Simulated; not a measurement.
We consider rock-salt ScN, described by BLYP (plane waves, PAW).

Numerical settings: plane-wave cutoff 520 eV, 14×14×14 k mesh, Fermi–Dirac smearing 0.01 eV, scalar-relativistic PAW data made under PBE.

A third-order Birch–Murnaghan fit to the energies gives V0 = 11.789 Å³/atom, B0 = 189 GPa, B′ = 4.1.

| V (Å³/atom) | P (GPa) |
|---|---|
| 11.082 | 13.28 |
| 11.317 | ? |
| 11.553 | ? |
| 11.789 | 0.01 |
| 12.025 | ? |
| 12.260 | ? |
| 12.496 | -9.74 |

**Question.** Estimate the withheld pressures from this fit; the answers are the runs' own values.

**Answer.** 
- 11.317, P (GPa): 8.39
- 11.553, P (GPa): 3.98
- 12.025, P (GPa): -3.58
- 12.260, P (GPa): -6.82

The formula P = (3/2) B0 (x^(7/3) − x^(5/3)) [1 + (3/4)(B′ − 4)(x^(2/3) − 1)] with x = V0/V meets the computed pressures within 0.04 GPa when these rounded values are put in.

Measured, for comparison: equilibrium volume per atom 11.40 Å³/atom (room temperature, not corrected to a static lattice; as tabulated in Ekuma et al. (2012), arXiv:1206.4277). Computed (rounded) less measured: equilibrium volume per atom +3.4 %.

Static lattice: no zero-point or thermal effects.

The result took roughly 30 core-seconds.

The program is a first-principles code.
